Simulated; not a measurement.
# BSiH₄ (doublet): correlated methods under varied settings at distance B1–H4 along a hydrogen transfer = 1.110 Å

What do other methods and options give for BSiH₄ (doublet) at this geometry, and how long do they take?

Program: an electronic-structure code, Gaussian basis. Level of theory: the settings change from run to run. These are calculated values, not measurements.

6 further runs of the same task are left out: 5 that didn't finish, 1 set aside as unsound or not needed.

## 1. What is computed

The geometry derives from fragments relaxed apart (PBE0/def2-TZVP) and kept rigid, so it is no stationary point. A hydrogen atom is moved between rigid fragments.

6 atoms, charge 0, spin multiplicity 2.

Atoms are counted from 1 here; the program's logs count them from 0.

Bond lengths: B1–H2 1.193 Å, B1–H3 1.193 Å, B1–H4 1.110 Å, Si5–H6 1.532 Å. Angles: H2–B1–H3 120.0°, H2–B1–H4 120.0°, H3–B1–H4 120.0°.

## 2. BCCD on UHF/STO-3G

in.yaml

```yaml
crystal:
  periodic: [false, false, false]
  atoms:
    - {symbol: B, position_ang: [-2.043226, 0.034738, 0.000000]}
    - {symbol: H, position_ang: [-2.639959, 1.068310, 0.000000]}
    - {symbol: H, position_ang: [-2.639960, -0.998833, 0.000000]}
    - {symbol: H, position_ang: [-0.933226, 0.034738, 0.000000]}
    - {symbol: Si, position_ang: [0.960774, 0.034738, 0.000000]}
    - {symbol: H, position_ang: [1.357208, -1.444775, 0.000000]}
basis:
  gaussian: {orbitals: STO-3G}
magnetization: {spin_polarized: true, initial_magnetization: 1}
correlation: {method: bccd, electrons: all, diis_vectors: 12}
```

Run with:

```bash
dft run in.yaml --threads 1 --pin off --events-out ev --progress --plain --max-ram 2393MiB
```

What it wrote, cut to the lines that bear on the results:

```text
Functional definition: HF
  name "HF"
  cite "Fock, Z. Phys. 61, 126 (1930) doi:10.1007/BF01340294"
  parent pbe
[...]
208 factors; integrals over basis functions are off by at most 6.2e-5 eV
[...]
mean field -8492.92088176 eV, -312.1090856961 hartree, gradient 2.7e-6 eV, S^2 0.753562; 9 other end points of the search recorded, 0 dependent functions left out
determinant -8492.92088176 eV, -312.1090856961 hartree, with singles and doubles -8495.34446328 eV, -312.1981506741 hartree
determinant -8492.15342653 eV, -312.0808822366 hartree, with singles and doubles -8494.60830299 eV, -312.1710972827 hartree
reference -8492.92088176 eV, -312.1090856961 hartree; 12, 11 occupied and 6, 7 virtual orbitals, 208 factors
second order -1.65190177 eV of doubles, -0.00000000 eV of singles
cycle   1  -2.42320590 eV  change    3.8e-4 eV  update   3.1e-3
[...]
cycle   8  -2.42185925 eV  change   -1.2e-5 eV  update   2.5e-5
Total energy: -8495.34274101 eV, -312.1980873820 hartree
```

Wall time 0.54 s (1 thread of Intel Xeon 6975P-C, shared host).

From the report: ⟨S²⟩ of the determinant 0.754 (pure doublet: 0.75); correlation -2.4219 eV; largest double amplitude 0.10.

## 3. BCCD(T)/cc-pVDZ

in.yaml, as its differences from that of step 2:

```diff
@@ -10,4 +10,6 @@
 basis:
-  gaussian: {orbitals: STO-3G}
-magnetization: {spin_polarized: true, initial_magnetization: 1}
-correlation: {method: bccd, electrons: all, diis_vectors: 12}
+  gaussian: {orbitals: cc-pVDZ}
+magnetization: {spin_polarized: false, initial_magnetization: 1}
+hamiltonian: {xc: {name: PBE0}}
+correlation: {method: bccd_t, electrons: outside_noble_gas, diis_vectors: 12}
+scf: {lower_state_search: full}
```

The command is unchanged.

What it wrote, cut to the lines that bear on the results:

```text
Functional definition: PBE0
  name "PBE0"
  cite "Adamo & Barone, J. Chem. Phys. 110, 6158 (1999) doi:10.1063/1.478522"
  cite "Perdew, Burke & Ernzerhof, Phys. Rev. Lett. 77, 3865 (1996) doi:10.1103/PhysRevLett.77.3865"
  parent pbe
[...]
487 factors; integrals over basis functions are off by at most 1.2e-3 eV
[...]
mean field -8610.02781246 eV, -316.4126860216 hartree, gradient 5.4e-7 eV, S^2 0.750000; 9 other end points of the search recorded, 0 dependent functions left out
[...]
6 core orbitals not correlated: weight in the atoms' cores, before any rotation towards them, 1.000 or more for the frozen orbitals, at most 0.000 for the correlated occupied ones
reference -8592.97536658 eV, -315.7860201938 hartree; 6, 5 occupied and 40, 41 virtual orbitals, 487 factors
second order -4.82405807 eV of doubles, -0.26163623 eV of singles
cycle   1  -5.87905330 eV  change   -7.9e-1 eV  update   7.0e-2
[...]
cycle  12  -6.18778051 eV  change   -5.9e-6 eV  update   1.2e-5
perturbative correction -0.13035147 eV, -0.0047903283 hartree
Total energy: -8599.29349856 eV, -316.0182072618 hartree
```

Wall time 4.7 s (1 thread of Intel Xeon 6975P-C, shared host).

From the report: correlation -6.3181 eV; largest double amplitude 0.06.

## 4. BCCD on UHF/6-31G*

in.yaml, as its differences from that of step 3:

```diff
@@ -10,6 +10,6 @@
 basis:
-  gaussian: {orbitals: cc-pVDZ}
-magnetization: {spin_polarized: false, initial_magnetization: 1}
-hamiltonian: {xc: {name: PBE0}}
-correlation: {method: bccd_t, electrons: outside_noble_gas, diis_vectors: 12}
-scf: {lower_state_search: full}
+  gaussian: {orbitals: "6-31G*"}
+magnetization: {spin_polarized: true, initial_magnetization: 1}
+hamiltonian: {pseudopotentials: {relativity: scalar}}
+correlation: {method: bccd, electrons: all, diis_vectors: 1}
+scf: {omitted_lower_state_checks: [cluster_reference]}
```

The command is unchanged.

What it wrote, cut to the lines that bear on the results:

```text
Functional definition: HF
  name "HF"
  cite "Fock, Z. Phys. 61, 126 (1930) doi:10.1007/BF01340294"
  parent pbe
[...]
432 factors; integrals over basis functions are off by at most 9.8e-4 eV
[...]
mean field -8607.94554042 eV, -316.3361639354 hartree, gradient 2.4e-6 eV, S^2 0.769783; 7 other end points of the search recorded, 0 dependent functions left out
reference -8607.94554042 eV, -316.3361639354 hartree; 12, 11 occupied and 30, 31 virtual orbitals, 432 factors
second order -4.02281194 eV of doubles, -0.00000000 eV of singles
cycle   1  -4.75771657 eV  change   -7.3e-1 eV  update   7.2e-2
[...]
cycle  21  -5.07126730 eV  change    3.4e-7 eV  update   2.4e-5
Total energy: -8613.01680772 eV, -316.5225295714 hartree
Relativity: scalar
Checks for a lower state left out: cluster_reference
```

It took 1.7 s on 1 thread of Intel Xeon 6975P-C, shared host.

From the report: ⟨S²⟩ of the determinant 0.770 (pure doublet: 0.75); correlation -5.0713 eV; largest double amplitude 0.06.

## 5. CASSCF(9,5)/STO-3G

in.yaml, as its differences from that of step 4:

```diff
@@ -10,6 +10,5 @@
 basis:
-  gaussian: {orbitals: "6-31G*"}
-magnetization: {spin_polarized: true, initial_magnetization: 1}
-hamiltonian: {pseudopotentials: {relativity: scalar}}
-correlation: {method: bccd, electrons: all, diis_vectors: 1}
-scf: {omitted_lower_state_checks: [cluster_reference]}
+  gaussian: {orbitals: STO-3G, fitting: {mean_field: def2-universal-jkfit}}
+magnetization: {spin_polarized: false, initial_magnetization: 1}
+correlation: {active_space: {window: {electrons: 9, orbitals: 5}}}
+output: {forces: true}
```

The command is unchanged.

What it wrote, cut to the lines that bear on the results:

```text
Functional definition: HF
  name "HF"
  cite "Fock, Z. Phys. 61, 126 (1930) doi:10.1007/BF01340294"
  parent pbe
[...]
275 factors; integrals over basis functions are off by at most 7.5e-3 eV
[...]
mean field -8492.90788493 eV, -312.1086080715 hartree, gradient 3.0e-6 eV, S^2 0.750000; 7 other end points of the search recorded, 0 dependent functions left out
reference -8492.90788493 eV, -312.1086080715 hartree; 12, 11 occupied and 6, 7 virtual orbitals, 275 factors
state -8492.90788493 eV, -312.1086080715 hartree
[...]
Total energy: -8492.90788493 eV, -312.1086080715 hartree
Atom 0 at    -2.043226     0.034738     0.000000 Å, force    -3.929333    -0.218736     0.000000 eV/Å
Atom 1 at    -2.639959     1.068310     0.000000 Å, force     0.653389    -0.965266     0.000000 eV/Å
Atom 2 at    -2.639960    -0.998833     0.000000 Å, force     0.576964     0.970477    -0.000000 eV/Å
Atom 3 at    -0.933226     0.034738     0.000000 Å, force     1.279895    -0.069467     0.000000 eV/Å
Atom 4 at     0.960774     0.034738     0.000000 Å, force     2.214400    -0.942382    -0.000000 eV/Å
Atom 5 at     1.357208    -1.444775     0.000000 Å, force    -0.795314     1.225373     0.000000 eV/Å
Dipole moment:    -0.190048     0.024909    -0.000000 e Å
```

Wall time 0.18 s (1 thread of Intel Xeon 6975P-C, shared host).

From the report: 5 determinants; active occupations 2.00, 2.00, 2.00, 2.00, 1.00. With so small a space the active step adds no correlation: the energy is the mean field's.

## 6. HF/cc-pVDZ

in.yaml, as its differences from that of step 5:

```diff
@@ -10,5 +10,6 @@
 basis:
-  gaussian: {orbitals: STO-3G, fitting: {mean_field: def2-universal-jkfit}}
-magnetization: {spin_polarized: false, initial_magnetization: 1}
-correlation: {active_space: {window: {electrons: 9, orbitals: 5}}}
-output: {forces: true}
+  gaussian: {orbitals: cc-pVDZ}
+magnetization: {spin_polarized: true, initial_magnetization: 1}
+hamiltonian: {xc: hf}
+accuracy: high
+output: {orbitals: {seedname: orbitals}}
```

The command is unchanged.

What it wrote:

```text
Functional definition: HF
  name "HF"
  cite "Fock, Z. Phys. 61, 126 (1930) doi:10.1007/BF01340294"
  parent pbe
  exchange = exact_x
  correlation = 0
1127 factors; integrals over basis functions are off by at most 3.8e-9 eV
mean field evaluation 1: about -8591.2553 eV, gradient 1.0e1 eV
mean field evaluation 2: about -8591.2800 eV, gradient 1.0e1 eV
mean field evaluation 4: about -8593.1233 eV, gradient 2.4e0 eV
mean field evaluation 8: about -8593.4689 eV, gradient 1.5e-1 eV
mean field evaluation 16: about -8593.4714 eV, gradient 2.5e-8 eV
mean field evaluation 32: about -8589.4112 eV, gradient 7.4e0 eV
mean field evaluation 64: about -8592.2783 eV, gradient 5.3e-1 eV
mean field evaluation 96: about -8591.2152 eV, gradient 5.4e0 eV
mean field evaluation 128: about -8574.5296 eV, gradient 1.3e1 eV
mean field -8593.47135287 eV, -315.8042473540 hartree, gradient 2.0e-8 eV, S^2 0.784779; 2 other end points of the search recorded, 0 dependent functions left out
reference -8593.47135287 eV, -315.8042473540 hartree; 12, 11 occupied and 40, 41 virtual orbitals, 1127 factors
Total energy: -8593.47135287 eV, -315.8042473540 hartree
```

Run time: 1.1 s. Hardware: 1 thread of Intel Xeon 6975P-C, shared host.

From the report: ⟨S²⟩ of the determinant 0.785 (pure doublet: 0.75).

## 7. CISD/cc-pVDZ

in.yaml, as its differences from that of step 6:

```diff
@@ -11,5 +11,4 @@
   gaussian: {orbitals: cc-pVDZ}
-magnetization: {spin_polarized: true, initial_magnetization: 1}
-hamiltonian: {xc: hf}
+magnetization: {spin_polarized: false, initial_magnetization: 1}
+correlation: {active_space: {ras: {orbitals: [5, 1, 40], electrons: 11, max_holes: 2, max_particles: 2}, fixed_orbitals: true}}
 accuracy: high
-output: {orbitals: {seedname: orbitals}}
```

Launched as before.

What it wrote:

```text
Functional definition: HF
  name "HF"
  cite "Fock, Z. Phys. 61, 126 (1930) doi:10.1007/BF01340294"
  parent pbe
  exchange = exact_x
  correlation = 0
1127 factors; integrals over basis functions are off by at most 3.8e-9 eV
mean field evaluation 1: about -8591.2495 eV, gradient 1.4e1 eV
mean field evaluation 2: about -8591.2738 eV, gradient 1.4e1 eV
mean field evaluation 4: about -8593.1850 eV, gradient 2.8e0 eV
mean field evaluation 8: about -8593.3493 eV, gradient 2.3e-1 eV
mean field evaluation 16: about -8593.3502 eV, gradient 2.0e-8 eV
mean field evaluation 32: about -8579.7181 eV, gradient 2.6e1 eV
mean field evaluation 64: about -8593.3494 eV, gradient 2.2e-1 eV
mean field -8593.35018734 eV, -315.7997946027 hartree, gradient 3.2e-8 eV, S^2 0.750000; 5 other end points of the search recorded, 0 dependent functions left out
reference -8593.35018734 eV, -315.7997946027 hartree; 12, 11 occupied and 40, 41 virtual orbitals, 1127 factors
state -8598.72934621 eV, -315.9974750451 hartree
Total energy: -8598.72934621 eV, -315.9974750451 hartree
```

Run time: 2.9 s. Hardware: 1 thread of Intel Xeon 6975P-C, shared host.

From the report: 60,032 determinants.

## 8. CCSDT(Q)/B/6-31G

in.yaml, as its differences from that of step 7:

```diff
@@ -10,5 +10,6 @@
 basis:
-  gaussian: {orbitals: cc-pVDZ}
-magnetization: {spin_polarized: false, initial_magnetization: 1}
-correlation: {active_space: {ras: {orbitals: [5, 1, 40], electrons: 11, max_holes: 2, max_particles: 2}, fixed_orbitals: true}}
-accuracy: high
+  gaussian: {orbitals: 6-31G}
+magnetization: {spin_polarized: true, initial_magnetization: 1}
+hamiltonian: {xc: {name: r2SCAN}}
+correlation: {method: ccsdt_q_b, electrons: outside_noble_gas}
+output: {forces: true}
```

Same command.

What it wrote, cut to the lines that bear on the results:

```text
Functional definition: r2SCAN
  name "r2SCAN"
  cite "Furness, Kaplan, Ning, Perdew & Sun, J. Phys. Chem. Lett. 11, 8208 (2020) doi:10.1021/acs.jpclett.0c02405"
  cite "Furness, Kaplan, Ning, Perdew & Sun, J. Phys. Chem. Lett. 11, 9248 (2020) doi:10.1021/acs.jpclett.0c03077"
  parent r2scan
[...]
663 factors; integrals over basis functions are off by at most 9.1e-8 eV
[...]
mean field -8612.11606217 eV, -316.4894277827 hartree, gradient 7.4e-6 eV, S^2 0.753213; 5 other end points of the search recorded, 0 dependent functions left out
6 core orbitals not correlated: weight in the atoms' cores, before any rotation towards them, 1.000 or more for the frozen orbitals, at most 0.000 for the correlated occupied ones
reference -8591.63997063 eV, -315.7369452980 hartree; 6, 5 occupied and 18, 19 virtual orbitals, 663 factors
second order -2.70194695 eV of doubles, -0.25557847 eV of singles
cycle   1  -3.43311097 eV  change   -4.8e-1 eV  update   6.6e-2
[...]
cycle  20  -3.76961889 eV  change   -3.3e-7 eV  update   4.4e-7
perturbative correction -0.00234708 eV, -0.0000862537 hartree
[...]
Total energy: -8595.41193660 eV, -315.8755624906 hartree
Atom 0 at    -2.043226     0.034738     0.000000 Å, force    -3.268686    -0.261588    -0.000000 eV/Å
Atom 1 at    -2.639959     1.068310     0.000000 Å, force     0.113946     0.231580    -0.000000 eV/Å
Atom 2 at    -2.639960    -0.998833     0.000000 Å, force    -0.019835    -0.215134     0.000000 eV/Å
Atom 3 at    -0.933226     0.034738     0.000000 Å, force     2.526741    -0.119890    -0.000000 eV/Å
Atom 4 at     0.960774     0.034738     0.000000 Å, force     0.948615     1.299325    -0.000000 eV/Å
Atom 5 at     1.357208    -1.444775     0.000000 Å, force    -0.300781    -0.934292     0.000000 eV/Å
Dipole moment:    -0.295312    -0.108905     0.000000 e Å
```

Run time: 30 s. Hardware: 1 thread of Intel Xeon 6975P-C, shared host; peak memory 0.55 GiB.

From the report: ⟨S²⟩ of the determinant 0.753 (pure doublet: 0.75); correlation -3.7720 eV; T1 0.031; largest double amplitude 0.07. The orbitals are Kohn-Sham ones, so correlation energy and T1 don't compare with those on Hartree-Fock orbitals.

## 9. CCSDT(Q)/B on ROHF/6-31G

in.yaml, as its differences from that of step 8:

```diff
@@ -11,5 +11,5 @@
   gaussian: {orbitals: 6-31G}
-magnetization: {spin_polarized: true, initial_magnetization: 1}
-hamiltonian: {xc: {name: r2SCAN}}
+magnetization: {spin_polarized: false, initial_magnetization: 1}
 correlation: {method: ccsdt_q_b, electrons: outside_noble_gas}
+scf: {lower_state_search: off}
 output: {forces: true}
```

Same command.

What it wrote, cut to the lines that bear on the results:

```text
Functional definition: HF
  name "HF"
  cite "Fock, Z. Phys. 61, 126 (1930) doi:10.1007/BF01340294"
  parent pbe
[...]
663 factors; integrals over basis functions are off by at most 9.1e-8 eV
[...]
mean field -8592.06544079 eV, -315.7525810380 hartree, gradient 1.2e-6 eV, S^2 0.750000; 0 other end points of the search recorded, 0 dependent functions left out
6 core orbitals not correlated: weight in the atoms' cores, before any rotation towards them, 1.000 or more for the frozen orbitals, at most 0.000 for the correlated occupied ones
reference -8592.06544079 eV, -315.7525810380 hartree; 6, 5 occupied and 18, 19 virtual orbitals, 663 factors
second order -2.44543413 eV of doubles, -0.02080564 eV of singles
cycle   1  -3.04094965 eV  change   -5.7e-1 eV  update   6.8e-2
[...]
cycle  20  -3.38743542 eV  change   -5.0e-7 eV  update   4.9e-7
perturbative correction -0.00172455 eV, -0.0000633759 hartree
[...]
Total energy: -8595.45460076 eV, -315.8771303696 hartree
Atom 0 at    -2.043226     0.034738     0.000000 Å, force    -3.269453    -0.261693     0.000000 eV/Å
Atom 1 at    -2.639959     1.068310     0.000000 Å, force     0.115043     0.230306     0.000000 eV/Å
Atom 2 at    -2.639960    -0.998833     0.000000 Å, force    -0.018745    -0.213809    -0.000000 eV/Å
Atom 3 at    -0.933226     0.034738     0.000000 Å, force     2.527678    -0.119965     0.000000 eV/Å
Atom 4 at     0.960774     0.034738     0.000000 Å, force     0.947018     1.297277     0.000000 eV/Å
Atom 5 at     1.357208    -1.444775     0.000000 Å, force    -0.301541    -0.932117     0.000000 eV/Å
Dipole moment:    -0.295602    -0.109221    -0.000000 e Å
Checks for a lower state left out: starts, cluster_reference, orbital_swaps, neighbouring_geometries, increment
```

It took 27 s on 1 thread of Intel Xeon 6975P-C, shared host; peak memory 0.55 GiB.

From the report: correlation -3.3892 eV; T1 0.022; largest double amplitude 0.07.

## 10. The runs in one table

Where basis and cores are those of an earlier UCCSDT(Q)/cc-pVDZ run (-8599.3759 eV), and the state is the same kind, the miss against it is given.

```
                                level         correlated  functions  energy (eV)  from UCCSDT(Q) (meV)    time
                   BCCD on UHF/STO-3G                all         18   -8495.3427                        0.54 s
   BCCD(T)/cc-pVDZ (on PBE0 orbitals)  outside noble gas         52   -8599.2935                  82.4   4.7 s
  BCCD on UHF/6-31G* (relativity set)                all         42   -8613.0168                         1.7 s
                   CASSCF(9,5)/STO-3G                            18   -8492.9079                        0.18 s
                           HF/cc-pVDZ                            52   -8593.4714                5904.6   1.1 s
                         CISD/cc-pVDZ  outside noble gas         52   -8598.7293                 646.6   2.9 s
CCSDT(Q)/B/6-31G (on r2SCAN orbitals)  outside noble gas         30   -8595.4119                          30 s
             CCSDT(Q)/B on ROHF/6-31G  outside noble gas         30   -8595.4546                          27 s
```

## 11. What came out

| quantity | value |
| --- | --- |
| runs | 8 |
| quickest | CASSCF(9,5)/STO-3G, 0.18 s |
| slowest | CCSDT(Q)/B/6-31G (on r2SCAN orbitals), 30 s |

What this shows: Total energies in different bases, with other cores or another treatment of relativity can't be set against each other. CCSDT(Q)/B/6-31G (on r2SCAN orbitals) took 164 times as long as CASSCF(9,5)/STO-3G; the jobs differ in more than the method. Among the correlated runs with a miss given, it spans +82 to +647 meV. Hartree-Fock, CASSCF and CASCI lack dynamic correlation by design. Cores frozen from Kohn-Sham orbitals shift the total energy.
